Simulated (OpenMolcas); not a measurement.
**OH (SMILES [OH]): a chain of runs**

Wanted: a single-point energy (UHF/3-21G), then the energy (CASSCF(3,3)/3-21G), then a single-point energy (CASPT2(3,3)/3-21G), then a single-point energy (SC-NEVPT2(3,3)/3-21G), then a single-point energy (MRCI(3,3)/3-21G) of OH. 

Program for the calculation: OpenMolcas 26.06.

**What is known from experiment.**

The best established values for the free radical concern the A ²Σ⁺–X ²Π transition. Comb-referenced laser-induced fluorescence on a cold molecular beam puts the v = 0 origin of A at 971954529.2 MHz for ¹⁶OH and at 973940524.8 MHz for ¹⁶OD, the latter with errors of 0.021 and 0.062 MHz [1]. These are origins of an effective Hamiltonian written in N². The stretch is softer in A than in X, so zero-point energy lowers the origin by roughly 280 cm⁻¹ in OH and 200 cm⁻¹ in OD relative to the difference between the potential minima.

For OD, a fit to earlier term values gives 32528.873 cm⁻¹, counted from the lowest X level [2]. This is about 42 cm⁻¹ above the beam value because the zero of energy differs.

The rotational constants of A (v = 0) are 508601.5809 ± 0.0053 MHz for OH and 271124.841 ± 0.013 MHz for OD [1]. For X (v = 0), a global fit from earlier work gives 555661.4693 and 296158.6891 MHz [1], while another set based on earlier data has 18.5504 and 9.8831 cm⁻¹ [2]. The two OH values differ by about 0.016 cm⁻¹, probably through the form of the Hamiltonian. The spin-orbit constant of X in OH, also from earlier data, is −139.0746 cm⁻¹ [2].

Hyperfine constants of A (v = 0) come from fits that join the beam lines to earlier splittings. For the proton, b_F is 772.077 ± 0.026 MHz and c is 161.732 ± 0.068 MHz; for the deuteron they are 118.468 ± 0.020 and 24.863 ± 0.056 MHz, with eQq₀ = 0.277 ± 0.026 MHz [1]. The ratios of H to D, near 6.5, are those expected from the nuclear moments.

The D ²Σ⁻ state was measured by vacuum-ultraviolet Fourier-transform absorption in discharges through water vapour and helium. Counted from the lowest X level, its v = 0 and v = 1 origins are 81798.3457 ± 0.0084 and 84361.745 ± 0.033 cm⁻¹ in OH, and 81904.8700 ± 0.0092 and 83813.5024 ± 0.0059 cm⁻¹ in OD [2]. The vibrational intervals are thus 2563.40 and 1908.63 cm⁻¹. In OD, B is 8.22893 ± 0.00045 cm⁻¹ for v = 0 and 8.0568 ± 0.0059 cm⁻¹ for v = 1 [2].

Matrix values are less direct. The OH stretch lies at 3548.5 cm⁻¹ in irradiated, carbon-doped solid argon at 10 K [4]. A harmonic frequency for the free radical should be roughly 190 cm⁻¹ higher, mostly through anharmonicity, with some 20 cm⁻¹ due to the matrix. In solid neon at 7 K, OH from photolysed trace water shows sharp lines at 308 and 283 nm [3], which match the 0–0 and 1–0 bands of A–X.

The most doubtful value for structural comparison is B = 15.201 ± 0.014 cm⁻¹ for D (v = 0) in OH, a locally perturbed level fitted with higher-order terms [2]. It is about two per cent below what mass scaling from OD gives.

Sources

[1] "Precision spectra of $A\, ^2\Sigma^+,v'=0 \leftarrow X\, ^2\Pi_{3/2},v''=0,J''=3/2$ transitions in $^{16}$OH and $^{16}$OD" (2018, arXiv:1805.10194)
[2] "High-resolution one-photon absorption spectroscopy of the $D\,{}^2\Sigma^- \leftarrow X\,{}^2\Pi$ system of radical OH and OD" (2017, arXiv:1709.02509)
[3] "Can neutral and ionized PAHs be carriers of the UV extinction bump and the diffuse interstellar bands?" (2011, arXiv:1108.2972)
[4] "Laboratory experiments on the low temperature formation of carbonaceous grains in the ISM" (2017, arXiv:1710.08445)

This is context; the session makes no direct comparison.

## 1. The structure to begin with

OH has 2 atoms, charge 0, and is taken as a doublet. As SMILES, `[OH]`. The O1–H2 distance was set to 1.445 Å, away from the relaxed value.

Bond lengths: O1–H2 1.445 Å.

## 2. The energy at UHF/3-21G (run 1)

Contents of step1.input:

```
* HO Hartree-Fock

&gateway
 baslib=$CurrDir
 basisset
 O.3-21G....
 O1 0.823558 -0.263666 0.424869 angstrom
 End of Basis
 basisset
 H.3-21G....
 H2 -0.411770 0.131830 -0.212430 angstrom
 End of Basis

&seward

&scf
 uhf
 spin=2
 scramble=0.25
 prorbitals=1 1
```

The basis set 3-21G is read from a file made from the Basis Set Exchange's data (not shown).

On the command line:

```console
$ export MOLCAS_MEM=1860
$ pymolcas step1.input > step1.log
```

Log:

```text
--- Start Module: gateway ---
[...]
--- Stop Module: gateway /rc=_RC_ALL_IS_WELL_ ---
--- Start Module: seward ---
[...]
      Basis functions           11
--- Stop Module: seward /rc=_RC_ALL_IS_WELL_ ---
--- Start Module: scf ---
[...]
       Convergence after  19 Iterations
[...]
::    Total SCF energy                                -74.9098118413
[...]
      Total spin, S                                     0.7080950080
[...]
      Total electronic charge=    9.000000
      Total            charge=   -0.000000
[...]
      Dipole Moment (debye):
      Origin of the operator (angstrom)=    0.7503   -0.2402    0.3871
                   X= -8.4360E-01               Y=  2.7007E-01               Z= -4.3521E-01           Total=  9.8692E-01
      Quadrupole Moment (debye*angstrom):
[...]
--- Stop Module: scf /rc=_RC_ALL_IS_WELL_ ---
[...]
```

It took 1.6 s on 1 thread of Arm Neoverse V1, shared host; peak memory 0.37 GiB.

## 3. The energy at CASSCF(3,3)/3-21G (run 2)

Contents of step2.input:

```
* HO CASSCF

&GATEWAY
 BasLib=$CurrDir
 BasisSet
 O.3-21G....
 O1 0.823558 -0.263666 0.424869 angstrom
 End of Basis
 BasisSet
 H.3-21G....
 H2 -0.411770 0.131830 -0.212430 angstrom
 End of Basis

&SEWARD

&RASSCF
 FileOrb=$CurrDir/step1.UnaOrb
 Spin=2
 Nactel=3 0 0
 Inactive=3
 Ras2=3
 OrbListing=Nothing
 OrbAppear=Compact
```

The basis set 3-21G is read from a file made from the Basis Set Exchange's data (not shown).

On the command line:

```console
$ export MOLCAS_MEM=1860
$ pymolcas step2.input > step2.log
```

Log:

```text
--- Start Module: gateway ---
[...]
--- Stop Module: gateway /rc=_RC_ALL_IS_WELL_ ---
--- Start Module: seward ---
[...]
      Basis functions           11
--- Stop Module: seward /rc=_RC_ALL_IS_WELL_ ---
--- Start Module: rasscf ---
[...]
      Number of active orbitals                  3
[...]
      Spin quantum number                      0.5
[...]
      Active orbitals                            3
[...]
      Number of CSFs                             8
[...]
      Number of root(s) required                 1
[...]
      Convergence after  9 iterations
[...]
      printout of CI-coefficients larger than  0.05 for root  1
      energy=     -74.948103
      conf/sym  111     Coeff  Weight
             1  2u0  -0.95511 0.91223
             4  udu  -0.11350 0.01288
             6  uud  -0.06553 0.00429
             8  0u2  -0.26569 0.07059
      Natural orbitals and occupation numbers for root  1
      sym 1:   1.841637   1.000000   0.158363
      ************************************************************************************************************************
      *                                                    Final results                                                     *
[...]
::    RASSCF root number  1 Total energy:    -74.94810285
[...]
      Total electronic charge=    9.000000
      Total            charge=   -0.000000
[...]
      Dipole Moment (debye):
      Origin of the operator (angstrom)=    0.7503   -0.2402    0.3871
                   X= -9.4349E-01               Y=  3.0206E-01               Z= -4.8674E-01           Total=  1.1038E+00
      Quadrupole Moment (debye*angstrom):
[...]
--- Stop Module: rasscf /rc=_RC_ALL_IS_WELL_ ---
[...]
```

Wall time 1.6 s (1 thread of Arm Neoverse V1, shared host); peak memory 0.37 GiB.

## 4. A single-point energy at CASPT2(3,3)/3-21G (run 3)

Contents of step3.inp:

```
* HO CASPT2

&GATEWAY
  BASLIB
  $CurrDir
  BASISSET
  O.3-21G....
  O1 0.823558 -0.263666 0.424869 angstrom
  End of Basis
  BASISSET
  H.3-21G....
  H2 -0.411770 0.131830 -0.212430 angstrom
  End of Basis

&SEWARD

&RASSCF
  FILEORB
  $CurrDir/step2.RasOrb
  SPIN
  2
  NACTEL
  3 0 0
  INACTIVE
  3
  RAS2
  3
  ORBLISTING
  Nothing
  ORBAPPEAR
  Compact

&CASPT2
  IMAGINARY
  0.1
  FROZEN
  1
```

The basis set 3-21G is read from a file made from the Basis Set Exchange's data (not shown).

On the command line:

```console
$ export MOLCAS_MEM=1860
$ pymolcas step3.inp > step3.log
```

Log:

```text
--- Start Module: gateway ---
[...]
--- Stop Module: gateway /rc=_RC_ALL_IS_WELL_ ---
[...]
      Basis functions           11
[...]
--- Start Module: rasscf ---
[...]
      Number of active orbitals                  3
[...]
      Spin quantum number                      0.5
[...]
      Active orbitals                            3
[...]
      Number of CSFs                             8
[...]
      Number of root(s) required                 1
[...]
      Convergence after  4 iterations
[...]
      printout of CI-coefficients larger than  0.05 for root  1
      energy=     -74.948103
      conf/sym  111     Coeff  Weight
             1  2u0  -0.95511 0.91223
             4  udu  -0.11350 0.01288
             6  uud  -0.06553 0.00429
             8  0u2  -0.26569 0.07059
      Natural orbitals and occupation numbers for root  1
      sym 1:   1.841638   1.000000   0.158362
      ************************************************************************************************************************
      *                                                    Final results                                                     *
[...]
::    RASSCF root number  1 Total energy:    -74.94810285
[...]
      Total electronic charge=    9.000000
      Total            charge=   -0.000000
[...]
      Dipole Moment (debye):
      Origin of the operator (angstrom)=    0.7503   -0.2402    0.3871
                   X= -9.4347E-01               Y=  3.0206E-01               Z= -4.8673E-01           Total=  1.1038E+00
      Quadrupole Moment (debye*angstrom):
[...]
--- Stop Module: rasscf /rc=_RC_ALL_IS_WELL_ ---
--- Start Module: caspt2 ---
[...]
 ###    WARNING: User changed nr of frozen orbitals.                         ###
 ###############################################################################
[...]
      E2 (Variational):          -0.0612176547
      Total energy:             -75.0093205043
[...]
      Reference weight:           0.98660
[...]
::    CASPT2 Root  1     Total energy:    -75.00932050
[...]
--- Stop Module: caspt2 /rc=_RC_ALL_IS_WELL_ ---
[...]
```

It took 1.6 s on 1 thread of Arm Neoverse V1, shared host; peak memory 0.37 GiB.

## 5. A single-point energy at SC-NEVPT2(3,3)/3-21G (run 4)

Contents of step4.input:

```
&gateway
 baslib
 $CurrDir
 basisset
 O.3-21G....
 O1 0.823558 -0.263666 0.424869 angstrom
 End of Basis
 basisset
 H.3-21G....
 H2 -0.411770 0.131830 -0.212430 angstrom
 End of Basis

&seward

&rasscf
 fileorb
 $CurrDir/step2.RasOrb
 spin
 2
 nactel
 3 0 0
 inactive
 3
 ras2
 3
 orblisting
 Nothing
 orbappear
 Compact

&caspt2
 sc-nevpt2
 frozen
 1
```

The basis set 3-21G is read from a file made from the Basis Set Exchange's data (not shown).

On the command line:

```console
$ export MOLCAS_MEM=1860
$ pymolcas step4.input > step4.log
```

Log:

```text
--- Start Module: gateway ---
[...]
--- Stop Module: gateway /rc=_RC_ALL_IS_WELL_ ---
[...]
      Basis functions           11
[...]
--- Start Module: rasscf ---
[...]
      Number of active orbitals                  3
[...]
      Spin quantum number                      0.5
[...]
      Active orbitals                            3
[...]
      Number of CSFs                             8
[...]
      Number of root(s) required                 1
[...]
      Convergence after  4 iterations
[...]
      printout of CI-coefficients larger than  0.05 for root  1
      energy=     -74.948103
      conf/sym  111     Coeff  Weight
             1  2u0  -0.95511 0.91223
             4  udu  -0.11350 0.01288
             6  uud  -0.06553 0.00429
             8  0u2  -0.26569 0.07059
      Natural orbitals and occupation numbers for root  1
      sym 1:   1.841638   1.000000   0.158362
      ************************************************************************************************************************
      *                                                    Final results                                                     *
[...]
::    RASSCF root number  1 Total energy:    -74.94810285
[...]
      Total electronic charge=    9.000000
      Total            charge=   -0.000000
[...]
      Dipole Moment (debye):
      Origin of the operator (angstrom)=    0.7503   -0.2402    0.3871
                   X= -9.4347E-01               Y=  3.0206E-01               Z= -4.8673E-01           Total=  1.1038E+00
      Quadrupole Moment (debye*angstrom):
[...]
--- Stop Module: rasscf /rc=_RC_ALL_IS_WELL_ ---
--- Start Module: caspt2 ---
[...]
 ###    WARNING: User changed nr of frozen orbitals.                         ###
 ###############################################################################
[...]
      E2 (Variational):          -0.0602335053
[...]
      E2 (Variational):          -0.0601167135
      Total energy:             -75.0082195631
[...]
      Reference weight:           0.98709
[...]
::    SC-NEVPT2 Root  1     Total energy:    -75.00821956
[...]
--- Stop Module: caspt2 /rc=_RC_ALL_IS_WELL_ ---
[...]
```

It took 1.6 s on 1 thread of Arm Neoverse V1, shared host; peak memory 0.37 GiB.

## 6. The energy at MRCI(3,3)/3-21G (run 5)

Contents of step5.input:

```
&gateway
  baslib=$CurrDir
  basisset
  O.3-21G....
  O1 0.823558 -0.263666 0.424869 angstrom
  End of Basis
  basisset
  H.3-21G....
  H2 -0.411770 0.131830 -0.212430 angstrom
  End of Basis

&seward

&rasscf
  fileorb=$CurrDir/step2.RasOrb
  spin=2
  nactel=3 0 0
  inactive=3
  ras2=3
  orblisting=Nothing
  orbappear=Compact

&motra
  lumorb
  frozen=1

&guga
  electrons=7
  spin=2
  inactive=2
  active=3
  ciall=1

&mrci
  sdci
```

The basis set 3-21G is read from a file made from the Basis Set Exchange's data (not shown).

On the command line:

```console
$ export MOLCAS_MEM=1860
$ pymolcas step5.input > step5.log
```

Log:

```text
--- Start Module: gateway ---
[...]
--- Stop Module: gateway /rc=_RC_ALL_IS_WELL_ ---
[...]
      Basis functions           11
[...]
      Number of active orbitals                  3
[...]
      Spin quantum number                      0.5
[...]
      Active orbitals                            3
[...]
      Number of CSFs                             8
[...]
      Number of root(s) required                 1
[...]
      Convergence after  4 iterations
[...]
      printout of CI-coefficients larger than  0.05 for root  1
      energy=     -74.948103
      conf/sym  111     Coeff  Weight
             1  2u0  -0.95511 0.91223
             4  udu  -0.11350 0.01288
             6  uud  -0.06553 0.00429
             8  0u2  -0.26569 0.07059
      Natural orbitals and occupation numbers for root  1
      sym 1:   1.841638   1.000000   0.158362
      ************************************************************************************************************************
      *                                                    Final results                                                     *
[...]
::    RASSCF root number  1 Total energy:    -74.94810285
[...]
      Dipole Moment (debye):
      Origin of the operator (angstrom)=    0.7503   -0.2402    0.3871
                   X= -9.4347E-01               Y=  3.0206E-01               Z= -4.8673E-01           Total=  1.1038E+00
      Quadrupole Moment (debye*angstrom):
[...]
      *** WARNING: Default frozen orbitals is overwritten by user input.
      *** Default values:   1
[...]
--- Start Module: guga ---
[...]
--- Stop Module: guga /rc=_RC_ALL_IS_WELL_ ---
--- Start Module: mrci ---
[...]
       (But an ACPF correction will be computed)
       USE THE DEFAULT ACPF G-VALUE GFAC=  0.28571428571428570
[...]
                      CI ENERGY:   -75.01374838
[...]
                ACPF CORRECTION:    -0.00074724
[...]
      Total electronic charge=    9.000000
      Total            charge=    0.000000
[...]
     ACPF CORRECTION:     -0.00074724
[...]
  CI State   1     Total energy:    -75.01374838     QDav:     -0.00105092     QACPF:     -0.00074724
[...]
--- Stop Module: mrci /rc=_RC_ALL_IS_WELL_ ---
[...]
```

It took 1.6 s on 1 thread of Arm Neoverse V1, shared host; peak memory 0.37 GiB.

## 7. Outcome

```
                                                   quantity         value
                             run 1, UHF/3-21G: total energy  -74.90981 Eh
                            run 1, UHF/3-21G: dipole moment        0.99 D
       run 1, UHF/3-21G: HOMO energy (highest over α and β)     -13.27 eV
        run 1, UHF/3-21G: LUMO energy (lowest over α and β)       4.00 eV
                                     run 1, UHF/3-21G: ⟨S²⟩         1.209
                     run 2, CASSCF(3,3)/3-21G: total energy  -74.94810 Eh
   run 2, CASSCF(3,3)/3-21G: dipole moment (CASSCF density)        1.10 D
                     run 3, CASPT2(3,3)/3-21G: total energy  -75.00932 Eh
   run 3, CASPT2(3,3)/3-21G: dipole moment (CASSCF density)        1.10 D
                  run 4, SC-NEVPT2(3,3)/3-21G: total energy  -75.00822 Eh
run 4, SC-NEVPT2(3,3)/3-21G: dipole moment (CASSCF density)        1.10 D
                       run 5, MRCI(3,3)/3-21G: total energy  -75.01375 Eh
     run 5, MRCI(3,3)/3-21G: dipole moment (CASSCF density)        1.10 D
```

⟨S²⟩ (run 1, UHF/3-21G) is 1.21 where a pure doublet has 0.75: the reference is spin-contaminated.
